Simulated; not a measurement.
System: cubic perovskite SrTiO3 (cubic form, which distorts at low temperature). Method: PBE (PAW).

Numerical settings: plane-wave cutoff 520 eV, 10×10×10 k mesh, Fermi–Dirac smearing 0.01 eV, no spin polarisation, scalar-relativistic PAW data made under PBE.

A third-order Birch–Murnaghan fit to the energies gives V0 = 12.200 Å³/atom, B0 = 170 GPa, B′ = 4.4.

| V (Å³/atom) | P (GPa) |
|---|---|
| 11.467 | 12.07 |
| 11.711 | ___ |
| 11.955 | ___ |
| 12.199 | 0.00 |
| 12.443 | ___ |
| 12.687 | -6.12 |
| 12.931 | ___ |

Estimate the withheld pressures from this fit; the answers are the runs' own values.


- 11.711, P (GPa): 7.61
- 11.955, P (GPa): 3.60
- 12.443, P (GPa): -3.22
- 12.931, P (GPa): -8.72

The formula P = (3/2) B0 (x^(7/3) − x^(5/3)) [1 + (3/4)(B′ − 4)(x^(2/3) − 1)] with x = V0/V meets the computed pressures within 0.02 GPa when these rounded values are put in.

Measured, for comparison: bulk modulus 172 GPa (room temperature, no zero-point or thermal correction, Murnaghan fit, sources range from 165 to 179; as tabulated in Guennou et al. (2010), arXiv:0910.0710); equilibrium volume per atom 11.77 Å³/atom (0 K, cubic phase extrapolated to 0 K; as tabulated in Bilc et al. (2008), arXiv:0805.0753). Computed less measured: bulk modulus -1.2 % (inside the range of the sources held), equilibrium volume per atom +3.7 %.

Note: the relaxation could not lower the start's symmetry, so the cell can be a saddle point above a distorted one.

Static lattice: no zero-point or thermal effects.

The program is a quantum-chemistry and plane-wave code.
